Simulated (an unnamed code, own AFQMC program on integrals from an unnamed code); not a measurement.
# BSiH3 (singlet): AFQMC on the coupled-cluster ladder at distance Si1–B2 = 2.129 Å, cc-pVDZ, part 2 of 3

unnamed code, Gaussian basis, and an in-house AFQMC program on its integrals; all values are calculated; cc-pVDZ, frozen cores. The steps go on from the part before.

## Step 11: Phaseless AFQMC, single-determinant trial on RHF

It reads the integrals that the CCSD(T) run on this determinant wrote.

Run with:

```
afqmc ham --method phaseless --trial hf --walkers 120 --populations 1 --least-time 40 --time-step 0.005 --steps-per-block 20 --equilibration-blocks 112 --max-blocks 600 --target-error 0.00114 --factor-cut 1e-05 --seed 4481 --taylor-order 6
```

The log of the run:

```text
orbitals 41  electrons 5 5  factors 307 of 444
reference energy -315.20861741 Eh
CCSD correlation -0.20741923 Eh in 12 cycles, weight of the determinant in the CISD state 0.8494
energy of the start -315.208617 Eh
 block  time / (1/Eh)  mean weight  energy / Eh
     1     0.100  1.0005  -315.241254
     2     0.200  1.0016  -315.267312
     3     0.300  1.0014  -315.292392
     4     0.400  0.9986  -315.303853
     5     0.500  1.0017  -315.320957
     6     0.600  1.0027  -315.334332
     7     0.700  1.0003  -315.345488
     8     0.800  1.0019  -315.362017
     9     0.900  0.9988  -315.361728
    10     1.000  1.0003  -315.368117
    18     1.800  0.9996  -315.397573
    35     3.500  0.9978  -315.441142
    52     5.200  0.9987  -315.420976
    69     6.900  0.9993  -315.427106
    86     8.600  0.9996  -315.421487
   103    10.300  0.9997  -315.402077
   120    12.000  0.9989  -315.423399
   137    13.700  1.0008  -315.414128
   154    15.400  1.0019  -315.489623
   171    17.100  1.0007  -315.462592
   188    18.800  1.0001  -315.409443
   205    20.500  0.9995  -315.405916
   222    22.200  1.0014  -315.418494
   239    23.900  0.9994  -315.415658
   256    25.600  1.0001  -315.409453
   273    27.300  0.9999  -315.481524
   290    29.000  0.9993  -315.429694
   307    30.700  0.9992  -315.409892
   324    32.400  0.9991  -315.433837
   341    34.100  1.0001  -315.409181
   358    35.800  1.0016  -315.434383
   375    37.500  1.0002  -315.421423
   392    39.200  0.9987  -315.427379
   409    40.900  0.9990  -315.416655
   426    42.600  1.0010  -315.411111
   443    44.300  1.0011  -315.414152
   460    46.000  0.9996  -315.447711
   477    47.700  1.0012  -315.407805
   494    49.400  1.0010  -315.402220
   511    51.100  1.0013  -315.455289
   528    52.800  1.0012  -315.413809
   545    54.500  1.0004  -315.434141
   562    56.200  1.0006  -315.435823
   579    57.900  0.9998  -315.411460
   596    59.600  1.0002  -315.410291
   613    61.300  0.9999  -315.405330
   630    63.000  0.9998  -315.441546
   647    64.700  1.0000  -315.448745
   664    66.400  1.0001  -315.414593
   681    68.100  1.0011  -315.429704
   698    69.800  1.0012  -315.438576
blocks merged  error / Eh  count
     1  0.000749  600
     2  0.001010  300
     4  0.001337  150
     8  0.001636  75
    16  0.001947  37
    32  0.002391  18
    64  0.001978  9
energy -315.428020 +/- 0.002391 Eh
```

Energy -8583.2337 ± 0.0651 eV. Caveats: constraint bias not in the error; error above the target.

## Step 12: Free-projection AFQMC, CISD trial on RHF

It reads the integrals that the CCSD(T) run on this determinant wrote.

Run with:

```
afqmc ham --method free --trial cisd --walkers 60 --time-step 0.03 --max-blocks 80 --target-error 0.00038 --factor-cut 1e-05 --seed 6428 --times 0,0.21,0.42,0.81,1.2,1.8,2.4,3 --taylor-order 8
```

The log of the run:

```text
orbitals 41  electrons 5 5  factors 307 of 444
reference energy -315.20861741 Eh
CCSD correlation -0.20741923 Eh in 12 cycles, weight of the determinant in the CISD state 0.8494
repeat  energy at the last time / Eh  error
    10  -315.423219  0.000823
    20  -315.422402  0.000683
    30  -315.422898  0.000659
    40  -315.422742  0.000526
    50  -315.422348  0.000438
    60  -315.422060  0.000383
time / (1/Eh)  energy / Eh  error  mean overlap
  0.00  -315.416433  0.000291  1.1813
  0.21  -315.418480  0.000279  1.1896
  0.42  -315.419895  0.000262  1.1910
  0.81  -315.421275  0.000303  1.1844
  1.20  -315.421789  0.000274  1.1939
  1.80  -315.422602  0.000417  1.1770
  2.40  -315.422969  0.000413  1.1521
  3.00  -315.422093  0.000379  1.1958
energy -315.422093 +/- 0.000379 Eh
```

Energy -8583.0724 ± 0.0103 eV. Caveats: remainder of the start not in the error.

## Step 13: Phaseless AFQMC, single-determinant trial on RHF (settings varied)

It reads the integrals that the CCSD(T) run on this determinant wrote.

Run with:

```
afqmc ham --method phaseless --trial hf --walkers 40 --populations 1 --least-time 40 --time-step 0.0025 --steps-per-block 25 --equilibration-blocks 48 --max-blocks 640 --target-error 0.00076 --factor-cut 1e-05 --seed 1949 --release-times 0.3,0.6,0.9,1.2 --release-step 0.02 --release-every 16 --taylor-order 8
```

The log of the run:

```text
orbitals 41  electrons 5 5  factors 307 of 444
reference energy -315.20861741 Eh
CCSD correlation -0.20741923 Eh in 12 cycles, weight of the determinant in the CISD state 0.8494
energy of the start -315.208617 Eh
 block  time / (1/Eh)  mean weight  energy / Eh
     1     0.062  1.0013  -315.230462
     2     0.125  1.0002  -315.249527
     3     0.188  1.0003  -315.271075
     4     0.250  1.0014  -315.283308
     5     0.312  1.0009  -315.299942
     6     0.375  1.0001  -315.315471
     7     0.438  0.9996  -315.322892
     8     0.500  1.0021  -315.342550
     9     0.562  1.0005  -315.346980
    10     0.625  1.0001  -315.353269
    18     1.125  1.0002  -315.372677
    35     2.188  0.9998  -315.429239
    52     3.250  0.9998  -315.421440
    69     4.312  0.9996  -315.450812
    86     5.375  0.9995  -315.473736
   103     6.438  1.0010  -315.425599
   120     7.500  0.9999  -315.421786
   137     8.562  1.0002  -315.468827
   154     9.625  0.9996  -315.449997
   171    10.688  0.9989  -315.462063
   188    11.750  1.0003  -315.418987
   205    12.812  0.9997  -315.396079
   222    13.875  1.0005  -315.462653
   239    14.938  0.9985  -315.437113
   256    16.000  0.9997  -315.458875
   273    17.062  1.0004  -315.427608
   290    18.125  1.0011  -315.446277
   307    19.188  1.0011  -315.441309
   324    20.250  1.0000  -315.471862
   341    21.312  1.0018  -315.433503
   358    22.375  1.0004  -315.460282
   375    23.438  1.0011  -315.468743
   392    24.500  0.9995  -315.425621
   409    25.562  1.0002  -315.447329
   426    26.625  1.0001  -315.410653
   443    27.688  1.0000  -315.422546
   460    28.750  0.9989  -315.419548
   477    29.813  1.0008  -315.417463
   494    30.875  1.0014  -315.417209
   511    31.938  0.9999  -315.423471
   528    33.000  0.9982  -315.456633
   545    34.062  1.0009  -315.430411
   562    35.125  1.0007  -315.460561
   579    36.188  0.9995  -315.406540
   596    37.250  1.0000  -315.445558
   613    38.312  1.0001  -315.447336
   630    39.375  0.9991  -315.513376
   647    40.438  0.9997  -315.498150
   664    41.500  0.9999  -315.496154
   681    42.562  1.0008  -315.429374
blocks merged  error / Eh  count
     1  0.001423  640
     2  0.001889  320
     4  0.002521  160
     8  0.003311  80
    16  0.004260  40
    32  0.005370  20
    64  0.006211  10
released: time / (1/Eh)  energy / Eh  error  mean overlap
  0.30  -315.437092  0.005820  1.0075
  0.60  -315.437213  0.004662  0.9905
  0.90  -315.431273  0.005660  1.0025
  1.20  -315.426392  0.005030  1.0075
energy -315.438492 +/- 0.005370 Eh
```

Energy -8583.5187 ± 0.1461 eV. The run doesn't count as converged. Caveats: constraint bias not in the error; error not settled; error above the target.

## Step 14: Phaseless AFQMC, first-order trial on RHF (settings varied)

It reads the integrals that the CCSD(T) run on this determinant wrote.

Run with:

```
afqmc ham --method phaseless --trial mp1 --walkers 2 --populations 1 --least-time 40 --time-step 0.0025 --steps-per-block 5 --equilibration-blocks 480 --max-blocks 3200 --target-error 0.00076 --factor-cut 1e-05 --seed 676 --taylor-order 8
```

The log of the run:

```text
orbitals 41  electrons 5 5  factors 307 of 444
reference energy -315.20861741 Eh
CCSD correlation -0.20741923 Eh in 12 cycles, weight of the determinant in the CISD state 0.8494
energy of the start -315.366185 Eh
 block  time / (1/Eh)  mean weight  energy / Eh
     1     0.013  1.0022  -315.366929
     2     0.025  0.9971  -315.368165
     3     0.037  1.0004  -315.368762
     4     0.050  1.0047  -315.369818
     5     0.062  1.0027  -315.370868
     6     0.075  1.0018  -315.370968
     7     0.088  0.9964  -315.370591
     8     0.100  0.9928  -315.370787
     9     0.112  1.0045  -315.371445
    10     0.125  1.0043  -315.371644
    93     1.163  0.9962  -315.406599
   185     2.312  1.0024  -315.397827
   277     3.462  0.9997  -315.419242
   369     4.612  0.9968  -315.395067
   461     5.763  0.9968  -315.418820
   553     6.913  0.9992  -315.401684
   645     8.062  1.0064  -315.433853
   737     9.213  0.9974  -315.452740
   829    10.363  0.9959  -315.458635
   921    11.513  1.0000  -315.482477
  1013    12.663  1.0020  -315.419840
  1105    13.812  1.0026  -315.445016
  1197    14.963  1.0034  -315.403702
  1289    16.113  0.9995  -315.456667
  1381    17.262  0.9960  -315.448492
  1473    18.413  0.9997  -315.616763
  1565    19.562  0.9925  -315.531709
  1657    20.712  1.0026  -315.429642
  1749    21.863  1.0006  -315.448838
  1841    23.012  0.9970  -315.385374
  1933    24.163  1.0016  -315.408427
  2025    25.312  0.9985  -315.384265
  2117    26.463  0.9998  -315.389823
  2209    27.613  1.0039  -315.428921
  2301    28.763  1.0011  -315.440281
  2393    29.913  0.9977  -315.438567
  2485    31.062  1.0011  -315.409597
  2577    32.212  1.0025  -315.376490
  2669    33.363  1.0057  -315.287279
  2761    34.513  1.0005  -315.390814
  2853    35.663  0.9993  -315.418505
  2945    36.812  1.0066  -315.417136
  3037    37.962  1.0010  -315.420707
  3129    39.112  1.0051  -315.378087
  3221    40.263  1.0003  -315.397247
  3313    41.413  1.0007  -315.426819
  3405    42.562  0.9996  -315.411790
  3497    43.712  1.0031  -315.404472
  3589    44.862  1.0044  -315.389232
blocks merged  error / Eh  count
     1  0.001055  3200
     2  0.001486  1600
     4  0.002090  800
     8  0.002918  400
    16  0.004039  200
    32  0.005621  100
    64  0.007626  50
   128  0.010194  25
   256  0.013372  12
energy -315.427816 +/- 0.010194 Eh
```

Energy -8583.2281 ± 0.2774 eV. The run doesn't count as converged. Caveats: constraint bias not in the error; error not settled; halves of the run differ; error above the target. The error still grows with block length (0.2075 to 0.3639 eV), so the bar may be too small.

## Step 15: UHF

File in.yaml:

```yaml
crystal:
  periodic: [false, false, false]
  atoms:
    - {symbol: Si, position_ang: [-0.512185, -0.004428, 0.000432]}
    - {symbol: B, position_ang: [1.616305, 0.013972, -0.001364]}
    - {symbol: H, position_ang: [-1.033635, 1.392915, 0.002926]}
    - {symbol: H, position_ang: [-1.014422, -0.711482, 1.213822]}
    - {symbol: H, position_ang: [-1.016501, -0.707925, -1.214162]}
basis:
  gaussian: {orbitals: cc-pVDZ}
magnetization: {spin_polarized: true, initial_magnetization: 0}
hamiltonian: {xc: hf}
output: {orbitals: {seedname: orbitals}}
```

Run with:

```
dft run in.yaml --threads 1 --pin off --events-out ev --progress --plain --max-ram 1382MiB
```

The log of the run, shortened:

```text
Functional definition: HF
  name "HF"
  cite "Fock, Z. Phys. 61, 126 (1930) doi:10.1007/BF01340294"
  parent pbe
[...]
444 factors; integrals over basis functions are off by at most 9.9e-4 eV
[...]
mean field -8577.57231212 eV, -315.2199683832 hartree, gradient 2.0e-7 eV, S^2 0.639612; 3 other end points of the search recorded, 0 dependent functions left out
reference -8577.57231212 eV, -315.2199683832 hartree; 11, 11 occupied and 36, 36 virtual orbitals, 444 factors
Total energy: -8577.57231212 eV, -315.2199683832 hartree
```

Run time: 1.5 s. Hardware: 1 thread of Intel Xeon Platinum 8488C (Sapphire Rapids), shared host.

From the report: ⟨S²⟩ of the determinant 0.640 (pure singlet: 0.00). The determinant is far from a pure spin state, so its energy mixes those of several spin states (harmless only where they are near-degenerate, as at dissociation).

## Step 16: CCSD(T) on UHF

Changes to in.yaml since step 15:

```diff
@@ -11,3 +11,2 @@
 magnetization: {spin_polarized: true, initial_magnetization: 0}
-hamiltonian: {xc: hf}
-output: {orbitals: {seedname: orbitals}}
+correlation: {method: ccsd_t, electrons: outside_noble_gas, hamiltonian_folder: ham}
```

The command is unchanged.

The log of the run, shortened:

```text
Functional definition: HF
  name "HF"
  cite "Fock, Z. Phys. 61, 126 (1930) doi:10.1007/BF01340294"
  parent pbe
[...]
444 factors; integrals over basis functions are off by at most 9.9e-4 eV
[...]
mean field -8577.57231212 eV, -315.2199683832 hartree, gradient 1.8e-10 eV, S^2 0.639612; 10 other end points of the search recorded, 0 dependent functions left out
[...]
reference -8577.57231212 eV, -315.2199683832 hartree; 5, 5 occupied and 36, 36 virtual orbitals, 444 factors
second order -3.90872593 eV of doubles, -0.00000000 eV of singles
cycle   1  -5.20945132 eV  change   -5.2e-3 eV  update   1.4e-2
[...]
cycle  13  -5.32416335 eV  change    9.1e-6 eV  update   7.1e-6
perturbative correction -0.14759635 eV, -0.0054240656 hartree
Total energy: -8583.04407182 eV, -315.4210518433 hartree
```

Run time: 4.8 s. Hardware: 1 thread of Intel Xeon Platinum 8488C (Sapphire Rapids), shared host.

From the report: ⟨S²⟩ of the determinant 0.640 (pure singlet: 0.00); correlation -5.4718 eV; T1 0.114; largest double amplitude 0.11. The determinant is far from a pure spin state, so its energy mixes those of several spin states (harmless only where they are near-degenerate, as at dissociation).

This run also writes the integrals to the folder ham.

## Step 17: CCSDT(Q) on UHF

Changes to in.yaml since step 16:

```diff
@@ -11,2 +11,2 @@
 magnetization: {spin_polarized: true, initial_magnetization: 0}
-correlation: {method: ccsd_t, electrons: outside_noble_gas, hamiltonian_folder: ham}
+correlation: {method: ccsdt_q, electrons: outside_noble_gas}
```

The command is unchanged.

The log of the run, shortened:

```text
Functional definition: HF
  name "HF"
  cite "Fock, Z. Phys. 61, 126 (1930) doi:10.1007/BF01340294"
  parent pbe
[...]
901 factors; integrals over basis functions are off by at most 1.9e-7 eV
[...]
mean field -8577.57234223 eV, -315.2199694895 hartree, gradient 7.6e-12 eV, S^2 0.639615; 8 other end points of the search recorded, 0 dependent functions left out
[...]
reference -8577.57234223 eV, -315.2199694895 hartree; 5, 5 occupied and 36, 36 virtual orbitals, 901 factors
second order -3.90875504 eV of doubles, -0.00000000 eV of singles
cycle   1  -4.72187207 eV  change   -8.1e-1 eV  update   8.4e-2
[...]
cycle  32  -5.51050090 eV  change    3.1e-7 eV  update   1.4e-7
perturbative correction -0.00892820 eV, -0.0003281055 hartree
Total energy: -8583.09177134 eV, -315.4228047680 hartree
```

It took 27 s on 1 thread of Intel Xeon Platinum 8488C (Sapphire Rapids), shared host; peak memory 0.37 GiB.

From the report: ⟨S²⟩ of the determinant 0.640 (pure singlet: 0.00); correlation -5.5194 eV; T1 0.127; largest double amplitude 0.14. The determinant is far from a pure spin state, so its energy mixes those of several spin states (harmless only where they are near-degenerate, as at dissociation).

(Part 2 of 3 ends here.)
